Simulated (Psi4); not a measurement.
# C2H3F (SMILES C=CF): revPBE/def2-TZVP

What is the vertical singlet–triplet gap of C2H3F at revPBE/def2-TZVP? 

The results are computed with Psi4 1.11.

2 further runs of the same task are left out: 2 set aside as unsound or not needed.

**Experimental background.**

From NIST CCCBDB, for the gas: dipole moment 1.43 D.

The results are compared with them further down.

**1. The molecule**

The species is C2H3F (6 atoms), meant as a singlet with charge 0. SMILES: `C=CF`. Geometry: relaxed at PBE0-D4/def2-TZVP.

Bond lengths: C1–C2 1.316 Å, C2–F3 1.336 Å, C1–H4 1.082 Å, C1–H5 1.081 Å, C2–H6 1.084 Å. Angles: C1–C2–F3 122.3°, C1–C2–H6 125.7°, F3–C2–H6 112.0°, C2–C1–H4 121.6°, C2–C1–H5 119.2°, H4–C1–H5 119.2°.

**2. A single-point energy at revPBE/def2-TZVP**

Contents of calc.inp:

```
memory 1.6 GB

molecule m {
  0 1
  C
  C 1 R2
  F 2 R3 1 A3
  H 1 R4 2 A4 3 D4
  H 1 R5 4 A5 2 D5
  H 2 R6 1 A6 5 D6

  R2 = 1.316471
  R3 = 1.336209
  A3 = 122.33772
  R4 = 1.082293
  A4 = 121.56065
  D4 = 0.00027
  R5 = 1.080935
  A5 = 119.1985
  D5 = -179.996
  R6 = 1.084335
  A6 = 125.68503
  D6 = 0.00785
  symmetry c1
  no_reorient
  no_com
}

set {
  basis def2-TZVP
  puream true
  e_convergence 1e-09
  d_convergence 1e-08
  scf_type pk
  dft_radial_points 99
  dft_spherical_points 590
}

result, w = energy('revpbe', return_wfn=True)
oeprop(w, 'WIBERG_LOWDIN_INDICES', 'QUADRUPOLE', 'MULLIKEN_CHARGES', title='REVPBE')
print_variables()
```

On the command line:

```sh
psi4 calc.inp calc.out -n 1
```

calc.out:

```text
Psi4 1.11 release

   => Loading Basis Set <=

    Name: DEF2-TZVP
    Role: ORBITAL
    Keyword: BASIS

         ---------------------------------------------------------
                                   SCF
                              RKS Reference
                        1 Threads,   1525 MiB Core
         ---------------------------------------------------------

  ==> Geometry <==

    Molecular point group: c1
    Full point group: C1

    Geometry (in Angstrom), charge = 0, multiplicity = 1:

       Center              X                  Y                   Z               Mass
    ------------   -----------------  -----------------  -----------------  -----------------
         C            0.000005339065     0.446308686599    -1.200489800260    12.000000000000
         C            0.000005339065     0.446308686599     0.115981199740    12.000000000000
         F            0.000005339065    -0.682667479890     0.830731021132    18.998403162730
         H            0.000000993265    -0.475898675948    -1.766962851952     1.007825032230
         H           -0.000056090948     1.389504492219    -1.728506980580     1.007825032230
         H           -0.000172691121     1.327044553023     0.748505265785     1.007825032230

  Running in c1 symmetry.

  Rotational constants: A =      2.20261  B =      0.35701  C =      0.30722 [cm^-1]
  Rotational constants: A =  66032.71088  B =  10702.89656  C =   9210.08249 [MHz]
  Nuclear repulsion =   67.793301165398759

  Charge       = 0
  Multiplicity = 1
  Electrons    = 24
  Nalpha       = 12
  Nbeta        = 12

  ==> Algorithm <==

  SCF Algorithm Type is PK.
  DIIS enabled.
  MOM disabled.
  Fractional occupation disabled.
  Guess Type is SAD.
  Energy threshold   = 1.00e-09
  Density threshold  = 1.00e-08
  Integral threshold = 1.00e-12

  ==> Primary Basis <==

  Basis Set: DEF2-TZVP
    Blend: DEF2-TZVP
    Number of shells: 45
    Number of basis functions: 111
    Number of Cartesian functions: 126
    Spherical Harmonics?: true
    Max angular momentum: 3

  ==> DFT Potential <==

   => LibXC <=

    Version 7.1.2

   => Composite Functional: REVPBE <=

    revPBE GGA Exchange-Correlation Functional

    Deriv               =              1
    GGA                 =           TRUE
    Meta                =          FALSE

    Exchange Hybrid     =          FALSE
    MP2 Hybrid          =          FALSE

   => Exchange Functionals <=

    1.0000   XC_GGA_X_PBE_R

   => Correlation Functionals <=

    1.0000     XC_GGA_C_PBE

   => LibXC Density Thresholds  <==

    XC_GGA_C_PBE:  1.00E-12
    XC_GGA_X_PBE_R:  1.00E-15

   => Molecular Quadrature <=

    Radial Scheme          =       TREUTLER
    Pruning Scheme         =           NONE
    Nuclear Scheme         =       TREUTLER

    Blocking Scheme        =         OCTREE
    BS radius alpha        =              1
    Pruning alpha          =              1
    Radial Points          =             99
    Spherical Points       =            590
    Total Points           =         335939
    Total Blocks           =           2455
    Max Points             =            256
    Max Functions          =            110
    Weights Tolerance      =       1.00E-15

  ==> Integral Setup <==

  Using in-core PK algorithm.
   Calculation information:
      Number of atoms:                   6
      Number of AO shells:              45
      Number of primitives:             78
      Number of atomic orbitals:       126
      Number of basis functions:       111

      Integral cutoff                 1.00e-12
      Number of threads:                 1

  Performing in-core PK
  Using 38644872 doubles for integral storage.
  We computed 513336 shell quartets total.
  Whereas there are 536130 unique shell quartets.

  ==> DiskJK: Disk-Based J/K Matrices <==

    J tasked:                  Yes
    K tasked:                   No
    wK tasked:                  No
    Memory [MiB]:             1029
    Schwarz Cutoff:          1E-12

  Cached 11.1% of DFT collocation blocks in 0.097 [GiB].

  Minimum eigenvalue in the overlap matrix is 1.8363292154E-04.
  Reciprocal condition number of the overlap matrix is 2.6776856601E-05.
    Using symmetric orthogonalization.

  ==> Pre-Iterations <==

  SCF Guess: Superposition of Atomic Densities via on-the-fly atomic UHF (no occupation information).

   -------------------------
    Irrep   Nso     Nmo
   -------------------------
     A        111     111
   -------------------------
    Total     111     111
   -------------------------

  ==> Iterations <==

                        Total Energy        Delta E     RMS |[F,P]|

   @RKS iter SAD:  -177.38283945236716   -1.77383e+02   0.00000e+00
   @RKS iter   1:  -177.50479730057882   -1.21958e-01   7.46175e-03 ADIIS/DIIS
   @RKS iter   2:  -177.09444354012777    4.10354e-01   9.83614e-03 ADIIS/DIIS
   @RKS iter   3:  -177.81217028525936   -7.17727e-01   2.50214e-03 ADIIS/DIIS
   @RKS iter   4:  -177.83452323684429   -2.23530e-02   1.37695e-03 ADIIS/DIIS
   @RKS iter   5:  -177.84453174423257   -1.00085e-02   2.64032e-04 ADIIS/DIIS
   @RKS iter   6:  -177.84486288749824   -3.31143e-04   1.17428e-04 ADIIS/DIIS
   @RKS iter   7:  -177.84492952594510   -6.66384e-05   1.63063e-05 DIIS
   @RKS iter   8:  -177.84493136183843   -1.83589e-06   2.34916e-06 DIIS
   @RKS iter   9:  -177.84493139995917   -3.81207e-08   3.61062e-07 DIIS
   @RKS iter  10:  -177.84493140085397   -8.94801e-10   5.27412e-08 DIIS
   @RKS iter  11:  -177.84493140087127   -1.73088e-11   5.99300e-09 DIIS
  Energy and wave function converged.

  ==> Post-Iterations <==

   Electrons on quadrature grid:
      Ntotal   =   23.9999999904 ; deviation = -9.558e-09

    Orbital Energies [Eh]
    ---------------------

    Doubly Occupied:

       1A    -24.281244     2A     -9.972701     3A     -9.891188
       4A     -1.130644     5A     -0.702090     6A     -0.550896
       7A     -0.477727     8A     -0.432274     9A     -0.405613
      10A     -0.364370    11A     -0.321228    12A     -0.235635

    Virtual:

      13A     -0.025036    14A      0.046189    15A      0.061137
      16A      0.072845    17A      0.105709    18A      0.169310
      19A      0.188419    20A      0.191386    21A      0.253145
      22A      0.270565    23A      0.284738    24A      0.308502
      25A      0.368668    26A      0.392590    27A      0.417083
      28A      0.488623    29A      0.494308    30A      0.505682
      31A      0.610125    32A      0.621518    33A      0.663238
      34A      0.700923    35A      0.730376    36A      0.820674
      37A      0.839004    38A      0.917347    39A      0.937402
      40A      1.045057    41A      1.051499    42A      1.141775
      43A      1.185528    44A      1.305622    45A      1.333438
      46A      1.456227    47A      1.491930    48A      1.522940
      49A      1.600729    50A      1.634993    51A      1.680432
      52A      1.725103    53A      1.735446    54A      1.836121
      55A      1.878969    56A      1.984401    57A      2.083412
      58A      2.118949    59A      2.214148    60A      2.222611
      61A      2.277461    62A      2.335783    63A      2.398152
      64A      2.461540    65A      2.476606    66A      2.531064
      67A      2.633321    68A      2.680856    69A      2.698459
      70A      2.743332    71A      2.857526    72A      2.868893
      73A      2.943179    74A      2.971550    75A      2.978710
      76A      2.990240    77A      3.054472    78A      3.115294
      79A      3.180435    80A      3.239612    81A      3.270208
      82A      3.315869    83A      3.383584    84A      3.464268
      85A      3.532248    86A      3.690942    87A      3.795706
      88A      3.800431    89A      4.003562    90A      4.067014
      91A      4.241719    92A      4.261473    93A      4.443867
      94A      4.517973    95A      4.759971    96A      5.155892
      97A      6.722035    98A      6.726735    99A      6.828385
     100A      6.865326   101A      7.083254   102A      7.223094
     103A      7.295673   104A      8.162195   105A      8.231497
     106A      8.589909   107A      8.700471   108A      8.817255
     109A     21.758632   110A     22.455154   111A     56.630859

    Final Occupation by Irrep:
              A
    DOCC [    12 ]
    NA   [    12 ]
    NB   [    12 ]

  @RKS Final Energy:  -177.84493140087127

   => Energetics <=

    Nuclear Repulsion Energy =             67.7933011653987592
    One-Electron Energy =                -377.6324831104609530
    Two-Electron Energy =                 154.3525711977957826
    DFT Exchange-Correlation Energy =     -22.3583206536048742
    Empirical Dispersion Energy =           0.0000000000000000
    VV10 Nonlocal Energy =                  0.0000000000000000
    Total Energy =                       -177.8449314008712747

Computation Completed

Properties will be evaluated at   0.000000,   0.000000,   0.000000 [a0]

Properties computed using the SCF density matrix

 Multipole Moments:

 ------------------------------------------------------------------------------------
     Multipole            Electronic (a.u.)      Nuclear  (a.u.)        Total (a.u.)
 ------------------------------------------------------------------------------------

 L = 1.  Multiply by 2.5417464519 to convert [e a0] to [Debye]
 Dipole X            :          0.0001437           -0.0002186           -0.0000749
 Dipole Y            :         -2.3274748            2.7445386            0.4170638
 Dipole Z            :          3.1557050           -3.3588691           -0.2031641
 Magnitude           :                                                    0.4639158

 ------------------------------------------------------------------------------------

	total time  =         14 seconds =       0.23 minutes

Properties will be evaluated at   0.000000,   0.000000,   0.000000 [a0]

Properties computed using the REVPBE density matrix

 Multipole Moments:

 ------------------------------------------------------------------------------------
     Multipole            Electronic (a.u.)      Nuclear  (a.u.)        Total (a.u.)
 ------------------------------------------------------------------------------------

 L = 1.  Multiply by 2.5417464519 to convert [e a0] to [Debye]
 Dipole X            :          0.0001437           -0.0002186           -0.0000749
 Dipole Y            :         -2.3274748            2.7445386            0.4170638
 Dipole Z            :          3.1557050           -3.3588691           -0.2031641
 Magnitude           :                                                    0.4639158

 L = 2.  Multiply by 1.3450342976 to convert [e a0^2] to [Debye ang]
 Quadrupole XX       :        -14.1998711            0.0000001          -14.1998709
 Quadrupole XY       :          0.0009065           -0.0011134           -0.0002069
 Quadrupole XZ       :          0.0001079           -0.0001032            0.0000048
 Quadrupole YY       :        -49.7088223           37.5063970          -12.2024253
 Quadrupole YZ       :         31.3895986          -30.6245386            0.7650600
 Quadrupole ZZ       :        -89.5078270           77.1669431          -12.3408839
 Traceless XX        :         36.9389691          -38.2244466           -1.2854776
 Traceless YY        :          1.4300178           -0.7180498            0.7119681
 Traceless ZZ        :        -38.3689869           38.9424964            0.5735095

 ------------------------------------------------------------------------------------
  Mulliken Charges: (a.u.)
   Center  Symbol    Alpha    Beta     Spin     Total
       1     C     3.12813  3.12813  0.00000 -0.25625
       2     C     2.95545  2.95545  0.00000  0.08911
       3     F     4.57979  4.57979  0.00000 -0.15959
       4     H     0.44045  0.44045  0.00000  0.11910
       5     H     0.44068  0.44068  0.00000  0.11865
       6     H     0.45551  0.45551  0.00000  0.08899

   Total alpha = 12.00000, Total beta = 12.00000, Total charge =  0.00000

  Wiberg Bond Indices using Orthogonal Lowdin Orbitals:

  Irrep: 1 Size: 6 x 6

                 1                   2                   3                   4                   5

    1     0.00000000000000     2.25859604505151     0.20527556949952     0.88577392876982     0.87854854769801
    2     2.25859604505151     0.00000000000000     1.78469572362874     0.12802041254252     0.13788161524577
    3     0.20527556949952     1.78469572362874     0.00000000000000     0.00937412494242     0.01250649719781
    4     0.88577392876982     0.12802041254252     0.00937412494242     0.00000000000000     0.02867698902389
    5     0.87854854769801     0.13788161524577     0.01250649719781     0.02867698902389     0.00000000000000
    6     0.11431615967458     0.87643434202014     0.04993674630037     0.01129760160442     0.00388013429742

                 6

    1     0.11431615967458
    2     0.87643434202014
    3     0.04993674630037
    4     0.01129760160442
    5     0.00388013429742
    6     0.00000000000000

  Atomic Valences:

 #  #
 Irrep: 1
      1:    4.342510250693449
      2:    5.185628138488685
      3:    2.061788661568861
      4:    1.063143056883072
      5:    1.061493783462887
      6:    1.055864983896933

  Variable Map:
  ----------------------------------------------------------------------------
  "CURRENT ENERGY"              =>    -177.844931400871
  "CURRENT REFERENCE ENERGY"    =>    -177.844931400871
  "DD SOLVATION ENERGY"         =>       0.000000000000
  "DFT FUNCTIONAL TOTAL ENERGY" =>    -177.844931400871
  "DFT TOTAL ENERGY"            =>    -177.844931400871
  "DFT VV10 ENERGY"             =>       0.000000000000
  "DFT XC ENERGY"               =>     -22.358320653605
  "GRID ELECTRONS ALPHA"        =>      11.999999995221
  "GRID ELECTRONS BETA"         =>      11.999999995221
  "GRID ELECTRONS TOTAL"        =>      23.999999990442
  "NUCLEAR REPULSION ENERGY"    =>      67.793301165399
  "ONE-ELECTRON ENERGY"         =>    -377.632483110461
  "PCM POLARIZATION ENERGY"     =>       0.000000000000
  "PE ENERGY"                   =>       0.000000000000
  "SCF ITERATION ENERGY"        =>    -177.844931400871
  "SCF ITERATIONS"              =>      11.000000000000
  "SCF TOTAL ENERGY"            =>    -177.844931400871
  "TWO-ELECTRON ENERGY"         =>     154.352571197796
  "XC GRID RADIAL POINTS"       =>      99.000000000000
  "XC GRID SPHERICAL POINTS"    =>     590.000000000000
  "XC GRID TOTAL POINTS"        =>  335939.000000000000

  Array Variable Map:
  ----------------------------------------------------------------------------
  "CURRENT DIPOLE"              =>      -0.000074854256 ... -0.203164076631 1 by 3
  "REVPBE DIPOLE"               =>      -0.000074854256 ... -0.203164076631 1 by 3
  "REVPBE QUADRUPOLE"           =>     -14.199870937832 ... -12.340883904463 1 by 6
  "SCF DIPOLE"                  =>      -0.000074854256 ... -0.203164076631 1 by 3
  "SCF TOTAL ENERGIES"          =>    -177.382839452367 ... -177.844931400871 1 by 12

    Psi4 run time: 0:00:14.44
```

It took 15 s on 1 thread of Intel Xeon 6975P-C (Granite Rapids), shared host; peak memory 0.62 GiB.

(Continued in part 2 of 2.)
